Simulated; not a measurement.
# H₂Cl (doublet): one geometry, many settings at distance H1–H2 along a hydrogen transfer = 0.693 Å

Aim: run H₂Cl (doublet) at one geometry under a spread of methods and options, and see what each costs and gives.

The runs use an electronic-structure code, Gaussian basis; the settings change from run to run.

5 further runs of the same task are left out: 3 that didn't finish, 2 set aside as unsound or not needed.

## (1) What is computed

The geometry derives from fragments relaxed apart (PBE0/def2-TZVP) and kept rigid, so it is no stationary point. A hydrogen atom is moved between rigid fragments.

3 atoms, charge 0, spin multiplicity 2.

Atoms are counted from 1 here; the program's logs count them from 0.

Bond lengths: H1–H2 0.693 Å.

## (2) CASSCF(1,7)/6-31G

The input, in.yaml:

```yaml
crystal:
  periodic: [false, false, false]
  atoms:
    - {symbol: H, position_ang: [0.000000, 0.000000, -1.123667]}
    - {symbol: H, position_ang: [0.000000, 0.000000, -0.430667]}
    - {symbol: Cl, position_ang: [0.000000, 0.000000, 1.554333]}
basis:
  gaussian: {orbitals: 6-31G}
magnetization: {spin_polarized: false, initial_magnetization: 1}
correlation: {active_space: {window: {electrons: 1, orbitals: 7}, states: [{multiplicity: 2, weights: [1, 0.5, 1]}], root: 2}}
output: {forces: true}
```

Launch:

```sh
dft run in.yaml --threads 1 --pin off --events-out ev --progress --plain --max-ram 2393MiB
```

The program printed:

```text
Functional definition: HF
  name "HF"
  cite "Fock, Z. Phys. 61, 126 (1930) doi:10.1007/BF01340294"
  parent pbe
  exchange = exact_x
  correlation = 0
315 factors; integrals over basis functions are off by at most 4.6e-8 eV
mean field evaluation 1: about -12531.5007 eV, gradient 7.5e0 eV
mean field evaluation 2: about -12531.5005 eV, gradient 7.5e0 eV
mean field evaluation 4: about -12532.3328 eV, gradient 7.6e-1 eV
mean field evaluation 8: about -12532.3408 eV, gradient 5.2e-4 eV
mean field evaluation 16: about -12532.0536 eV, gradient 1.4e-6 eV
mean field evaluation 32: about -12532.0536 eV, gradient 4.2e-2 eV
mean field -12532.34076282 eV, -460.5550283080 hartree, gradient 2.3e-6 eV, S^2 0.750000; 7 other end points of the search recorded, 0 dependent functions left out
reference -12532.34076282 eV, -460.5550283080 hartree; 10, 9 occupied and 7, 8 virtual orbitals, 315 factors
state -12532.13075354 eV, -460.5473106092 hartree
state -12517.28726335 eV, -460.0018224060 hartree
state -12512.71864737 eV, -459.8339288655 hartree
the calculation of the forces begins
Total energy: -12512.71864737 eV, -459.8339288655 hartree
Atom 0 at     0.000000     0.000000    -1.123667 Å, force     0.000000     0.000000    -2.617637 eV/Å
Atom 1 at     0.000000     0.000000    -0.430667 Å, force     0.000000    -0.000000     2.395851 eV/Å
Atom 2 at     0.000000     0.000000     1.554333 Å, force    -0.000000     0.000000     0.221785 eV/Å
Dipole moment:    -0.000000    -0.000000    -0.344362 e Å
```

It took 0.39 s on 1 thread of Arm Neoverse V1, shared host.

From the report: 7 determinants; active occupations (of the averaged states) 0.40, 0.40, 0.20, 0.00, 0.00, 0.00, 0.00.

## (3) CCSD(T) on ROHF/6-31G

Changes to in.yaml since step 2:

```diff
@@ -9,3 +9,3 @@
 magnetization: {spin_polarized: false, initial_magnetization: 1}
-correlation: {active_space: {window: {electrons: 1, orbitals: 7}, states: [{multiplicity: 2, weights: [1, 0.5, 1]}], root: 2}}
-output: {forces: true}
+correlation: {method: ccsd_t, electrons: outside_noble_gas, diis_vectors: 12}
+scf: {lower_state_search: full}
```

The command is unchanged.

The program printed, cut to the lines that bear on the results:

```text
Functional definition: HF
  name "HF"
  cite "Fock, Z. Phys. 61, 126 (1930) doi:10.1007/BF01340294"
  parent pbe
[...]
204 factors; integrals over basis functions are off by at most 1.2e-3 eV
[...]
mean field -12532.34073948 eV, -460.5550274503 hartree, gradient 2.3e-6 eV, S^2 0.750000; 10 other end points of the search recorded, 0 dependent functions left out
[...]
determinant -12532.34073948 eV, -460.5550274503 hartree, with singles and doubles -12533.90305440 eV, -460.6124414645 hartree
determinant -12532.05357232 eV, -460.5444742519 hartree, with singles and doubles -12533.53126325 eV, -460.5987783919 hartree
determinant -12532.34073948 eV, -460.5550274503 hartree, with singles and doubles -12533.90307098 eV, -460.6124420738 hartree
determinant -12532.05357232 eV, -460.5444742519 hartree, with singles and doubles -12533.53121758 eV, -460.5987767133 hartree
[...]
5 core orbitals not correlated: weight in the atoms' cores, before any rotation towards them, 1.000 or more for the frozen orbitals, at most 0.000 for the correlated occupied ones
reference -12532.34073948 eV, -460.5550274503 hartree; 5, 4 occupied and 7, 8 virtual orbitals, 204 factors
second order -1.19740541 eV of doubles, -0.01557698 eV of singles
cycle   1  -1.56233281 eV  change   -1.3e-6 eV  update   6.7e-7
perturbative correction -0.01031017 eV, -0.0003788917 hartree
Total energy: -12533.91338246 eV, -460.6128210139 hartree
```

It took 0.54 s on 1 thread of Arm Neoverse V1, shared host.

From the report: correlation -1.5726 eV; T1 0.012; largest double amplitude 0.05.

## (4) MP2 on UHF/6-31G*

The input, in.yaml:

```yaml
crystal:
  periodic: [false, false, false]
  atoms:
    - {symbol: H, position_ang: [0.000000, 0.000000, -1.123667]}
    - {symbol: H, position_ang: [0.000000, 0.000000, -0.430667]}
    - {symbol: Cl, position_ang: [0.000000, 0.000000, 1.554333]}
basis:
  gaussian: {orbitals: "6-31G*"}
magnetization: {spin_polarized: true, initial_magnetization: 1}
correlation: {method: mp2, electrons: all}
output: {forces: true}
```

The command is unchanged.

The program printed, cut to the lines that bear on the results:

```text
Functional definition: HF
  name "HF"
  cite "Fock, Z. Phys. 61, 126 (1930) doi:10.1007/BF01340294"
  parent pbe
[...]
228 factors; integrals over basis functions are off by at most 1.2e-3 eV
[...]
mean field -12532.51912437 eV, -460.5615829739 hartree, gradient 2.7e-6 eV, S^2 0.758382; 7 other end points of the search recorded, 0 dependent functions left out
reference -12532.51912437 eV, -460.5615829739 hartree; 10, 9 occupied and 13, 14 virtual orbitals, 228 factors
second order -3.64017900 eV of doubles, -0.00000000 eV of singles
[...]
Total energy: -12536.15930337 eV, -460.6953570847 hartree
Atom 0 at     0.000000     0.000000    -1.123667 Å, force     0.000000     0.000000    -2.291572 eV/Å
Atom 1 at     0.000000     0.000000    -0.430667 Å, force    -0.000000    -0.000000     1.518775 eV/Å
Atom 2 at     0.000000     0.000000     1.554333 Å, force     0.000000     0.000000     0.772797 eV/Å
Dipole moment:     0.000000    -0.000000    -0.087831 e Å
```

Run time: 0.27 s. Hardware: 1 thread of Arm Neoverse V1, shared host.

From the report: ⟨S²⟩ of the determinant 0.758 (pure doublet: 0.75).

## (5) CCSD(T) on UHF/6-31G

Changes to in.yaml since step 4:

```diff
@@ -7,5 +7,5 @@
 basis:
-  gaussian: {orbitals: "6-31G*"}
+  gaussian: {orbitals: 6-31G}
 magnetization: {spin_polarized: true, initial_magnetization: 1}
-correlation: {method: mp2, electrons: all}
-output: {forces: true}
+correlation: {method: ccsd_t, electrons: all}
+scf: {omitted_lower_state_checks: [cluster_reference]}
```

Launched as before.

The program printed, cut to the lines that bear on the results:

```text
Functional definition: HF
  name "HF"
  cite "Fock, Z. Phys. 61, 126 (1930) doi:10.1007/BF01340294"
  parent pbe
[...]
204 factors; integrals over basis functions are off by at most 1.2e-3 eV
[...]
mean field -12532.37009223 eV, -460.5561061438 hartree, gradient 7.2e-7 eV, S^2 0.753879; 7 other end points of the search recorded, 0 dependent functions left out
reference -12532.37009223 eV, -460.5561061438 hartree; 10, 9 occupied and 7, 8 virtual orbitals, 204 factors
second order -1.26225579 eV of doubles, -0.00000000 eV of singles
cycle   1  -1.49271625 eV  change   -2.3e-1 eV  update   3.5e-2
[...]
cycle   8  -1.59668764 eV  change    4.6e-6 eV  update   9.7e-6
perturbative correction -0.01192730 eV, -0.0004383203 hartree
Total energy: -12533.97870717 eV, -460.6152216525 hartree
Checks for a lower state left out: cluster_reference
```

It took 0.39 s on 1 thread of Arm Neoverse V1, shared host.

From the report: ⟨S²⟩ of the determinant 0.754 (pure doublet: 0.75); correlation -1.6086 eV; T1 0.005; largest double amplitude 0.05.

## (6) CCSDT/6-31G

The input, in.yaml:

```yaml
crystal:
  periodic: [false, false, false]
  atoms:
    - {symbol: H, position_ang: [0.000000, 0.000000, -1.123667]}
    - {symbol: H, position_ang: [0.000000, 0.000000, -0.430667]}
    - {symbol: Cl, position_ang: [0.000000, 0.000000, 1.554333]}
basis:
  gaussian: {orbitals: 6-31G}
magnetization: {spin_polarized: false, initial_magnetization: 1}
hamiltonian: {xc: {name: PBE0}}
correlation: {method: ccsdt, electrons: all}
```

Same command.

The program printed, cut to the lines that bear on the results:

```text
Functional definition: PBE0
  name "PBE0"
  cite "Adamo & Barone, J. Chem. Phys. 110, 6158 (1999) doi:10.1063/1.478522"
  cite "Perdew, Burke & Ernzerhof, Phys. Rev. Lett. 77, 3865 (1996) doi:10.1103/PhysRevLett.77.3865"
  parent pbe
[...]
315 factors; integrals over basis functions are off by at most 4.6e-8 eV
[...]
mean field -12547.76338750 eV, -461.1217993110 hartree, gradient 4.9e-6 eV, S^2 0.750000; 2 other end points of the search recorded, 0 dependent functions left out
[...]
reference -12532.18012608 eV, -460.5491250166 hartree; 10, 9 occupied and 7, 8 virtual orbitals, 315 factors
second order -1.32775221 eV of doubles, -0.13736347 eV of singles
cycle   1  -1.68690135 eV  change   -2.2e-1 eV  update   3.5e-2
[...]
cycle  10  -1.80076189 eV  change    5.6e-7 eV  update   2.2e-6
Total energy: -12533.98088797 eV, -460.6153017954 hartree
```

Wall time 2.2 s (1 thread of Arm Neoverse V1, shared host).

From the report: correlation -1.8008 eV; T1 0.014; largest double amplitude 0.05. The orbitals are Kohn-Sham ones, so correlation energy and T1 don't compare with those on Hartree-Fock orbitals.

## (7) BCCD(T)/def2-mTZVP

The input, in.yaml:

```yaml
crystal:
  periodic: [false, false, false]
  atoms:
    - {symbol: H, position_ang: [0.000000, 0.000000, -1.123667]}
    - {symbol: H, position_ang: [0.000000, 0.000000, -0.430667]}
    - {symbol: Cl, position_ang: [0.000000, 0.000000, 1.554333]}
basis:
  gaussian: {orbitals: def2-mTZVP, point_charges: [{charge: -0.50, position_ang: [2.567, -0.434, -0.021]}]}
magnetization: {spin_polarized: true, initial_magnetization: 1}
hamiltonian: {xc: {name: PBE0}}
correlation: {method: bccd_t, electrons: outside_noble_gas}
```

Same command.

The program printed, cut to the lines that bear on the results:

```text
Functional definition: PBE0
  name "PBE0"
  cite "Adamo & Barone, J. Chem. Phys. 110, 6158 (1999) doi:10.1063/1.478522"
  cite "Perdew, Burke & Ernzerhof, Phys. Rev. Lett. 77, 3865 (1996) doi:10.1103/PhysRevLett.77.3865"
  parent pbe
[...]
259 factors; integrals over basis functions are off by at most 1.7e-3 eV
[...]
mean field -12548.72756357 eV, -461.1572321281 hartree, gradient 2.5e-6 eV, S^2 0.753471; 4 other end points of the search recorded, 0 dependent functions left out
5 core orbitals not correlated: weight in the atoms' cores, before any rotation towards them, 1.000 or more for the frozen orbitals, at most 0.000 for the correlated occupied ones
reference -12533.05602604 eV, -460.5813137463 hartree; 5, 4 occupied and 18, 19 virtual orbitals, 259 factors
second order -3.81657433 eV of doubles, -0.11443590 eV of singles
cycle   1  -4.34610087 eV  change   -4.2e-1 eV  update   4.0e-2
[...]
cycle  13  -4.48410214 eV  change    2.9e-6 eV  update   9.0e-6
perturbative correction -0.04813161 eV, -0.0017688039 hartree
Total energy: -12537.58825978 eV, -460.7478702644 hartree
```

It took 1.3 s on 1 thread of Arm Neoverse V1, shared host.

From the report: ⟨S²⟩ of the determinant 0.753 (pure doublet: 0.75); correlation -4.5322 eV; largest double amplitude 0.04.

## (8) BCCD on UHF/def2-SVP

The input, in.yaml:

```yaml
crystal:
  periodic: [false, false, false]
  atoms:
    - {symbol: H, position_ang: [0.000000, 0.000000, -1.123667]}
    - {symbol: H, position_ang: [0.000000, 0.000000, -0.430667]}
    - {symbol: Cl, position_ang: [0.000000, 0.000000, 1.554333]}
basis:
  gaussian: {orbitals: def2-SVP}
magnetization: {spin_polarized: true, initial_magnetization: 1}
correlation: {method: bccd, electrons: outside_noble_gas}
```

Same command.

The program printed, cut to the lines that bear on the results:

```text
Functional definition: HF
  name "HF"
  cite "Fock, Z. Phys. 61, 126 (1930) doi:10.1007/BF01340294"
  parent pbe
[...]
260 factors; integrals over basis functions are off by at most 1.2e-3 eV
[...]
mean field -12529.02585010 eV, -460.4332075124 hartree, gradient 2.4e-6 eV, S^2 0.758311; 7 other end points of the search recorded, 0 dependent functions left out
determinant -12529.02585010 eV, -460.4332075124 hartree, with singles and doubles -12533.46313821 eV, -460.5962748427 hartree
determinant -12528.77352420 eV, -460.4239347067 hartree, with singles and doubles -12533.19883771 eV, -460.5865619786 hartree
determinant -12529.02585010 eV, -460.4332075124 hartree, with singles and doubles -12533.46311295 eV, -460.5962739145 hartree
determinant -12528.77352420 eV, -460.4239347067 hartree, with singles and doubles -12533.19882334 eV, -460.5865614503 hartree
5 core orbitals not correlated: weight in the atoms' cores, before any rotation towards them, 1.000 or more for the frozen orbitals, at most 0.000 for the correlated occupied ones
reference -12529.02585010 eV, -460.4332075124 hartree; 5, 4 occupied and 18, 19 virtual orbitals, 260 factors
second order -3.77890099 eV of doubles, -0.00000000 eV of singles
cycle   1  -4.43530143 eV  change    2.0e-3 eV  update   1.6e-3
[...]
cycle   6  -4.43462601 eV  change    6.0e-7 eV  update   5.7e-6
Total energy: -12533.46047611 eV, -460.5961770123 hartree
```

Wall time 0.81 s (1 thread of Arm Neoverse V1, shared host).

From the report: ⟨S²⟩ of the determinant 0.758 (pure doublet: 0.75); correlation -4.4346 eV; largest double amplitude 0.04.

## (9) CISD/aug-cc-pVDZ

The input, in.yaml:

```yaml
crystal:
  periodic: [false, false, false]
  atoms:
    - {symbol: H, position_ang: [0.000000, 0.000000, -1.123667]}
    - {symbol: H, position_ang: [0.000000, 0.000000, -0.430667]}
    - {symbol: Cl, position_ang: [0.000000, 0.000000, 1.554333]}
basis:
  gaussian: {orbitals: aug-cc-pVDZ}
magnetization: {spin_polarized: false, initial_magnetization: 1}
correlation: {active_space: {ras: {orbitals: [4, 1, 35], electrons: 9, max_holes: 2, max_particles: 2}, fixed_orbitals: true}}
scf: {lower_state_search: full}
output: {forces: true}
```

The command is unchanged.

The program printed, cut to the lines that bear on the results:

```text
Functional definition: HF
  name "HF"
  cite "Fock, Z. Phys. 61, 126 (1930) doi:10.1007/BF01340294"
  parent pbe
[...]
432 factors; integrals over basis functions are off by at most 6.2e-4 eV
[...]
mean field -12533.07618898 eV, -460.5820547210 hartree, gradient 2.0e-6 eV, S^2 0.750000; 10 other end points of the search recorded, 0 dependent functions left out
reference -12533.07618898 eV, -460.5820547210 hartree; 10, 9 occupied and 35, 36 virtual orbitals, 432 factors
state -12537.79042050 eV, -460.7552995338 hartree
[...]
Total energy: -12537.79042050 eV, -460.7552995338 hartree
Atom 0 at     0.000000     0.000000    -1.123667 Å, force    -0.000000     0.000000    -3.181898 eV/Å
Atom 1 at     0.000000     0.000000    -0.430667 Å, force     0.000000    -0.000000     2.559286 eV/Å
Atom 2 at     0.000000     0.000000     1.554333 Å, force     0.000000     0.000000     0.622612 eV/Å
Dipole moment:    -0.000000     0.000000    -0.071176 e Å
```

Wall time 3 s (1 thread of Arm Neoverse V1, shared host).

From the report: 14,082 determinants.

## (10) The runs in one table

Where basis and cores are those of an earlier FCI/6-31G run (-12533.9153 eV), and the state is the same kind, the miss against it is given.

```csv
level,correlated,functions,energy (eV),from FCI (meV),time
"CASSCF(1,7)/6-31G (excited root 2 of an average)",,17,-12512.7186,,0.39 s
CCSD(T) on ROHF/6-31G,outside noble gas,17,-12533.9134,1.9,0.54 s
MP2 on UHF/6-31G*,all,23,-12536.1593,,0.27 s
CCSD(T) on UHF/6-31G,all,17,-12533.9787,,0.39 s
CCSDT/6-31G (on PBE0 orbitals),all,17,-12533.9809,,2.2 s
"BCCD(T)/def2-mTZVP (beside a point charge, on PBE0 orbitals)",outside noble gas,28,-12537.5883,,1.3 s
BCCD on UHF/def2-SVP,outside noble gas,28,-12533.4605,,0.81 s
CISD/aug-cc-pVDZ,outside noble gas,45,-12537.7904,,3 s
```

## (11) Summary of results

| quantity | value |
| --- | --- |
| runs | 8 |
| quickest | MP2 on UHF/6-31G*, 0.27 s |
| slowest | CISD/aug-cc-pVDZ, 3 s |

**Reading.** Total energies in different bases, with other cores or another treatment of relativity can't be set against each other. CISD/aug-cc-pVDZ took 11 times as long as MP2 on UHF/6-31G*; the jobs differ in more than the method.
